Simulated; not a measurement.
Rock-salt ScN

Method: PBE0 (plane waves, PAW).

Run with plane-wave cutoff 460 eV, 10×10×10 k mesh, Fermi–Dirac smearing 0.01 eV, scalar-relativistic PAW data made under PBE.

Cell: measured lattice: a = b = c = 4.5010 Å, α = β = γ = 90.00°.

```yaml
band_gap: 1.57 eV (on the SCF k mesh) (indirect)
smallest_direct_gap_on_the_k_points_sampled: 2.67 eV
direct gap at Γ: 4.44 eV
```

Measured, for comparison: band gap 0.9 ± 0.1 eV (temperature not stated, no zero-point or thermal correction, indirect Γ-X, our sources range from 0.90 to 1.30; as tabulated in Qteish et al. (2006), arXiv:cond-mat/0611435). Computed (rounded) less measured: band gap not scored (sources differ).

Note: cell and atoms aren't relaxed at this level (pressure -1.8 GPa).

Computed values are for the static lattice.

Computing time: around 2.4 core-minutes (rough).

The program is a first-principles code.
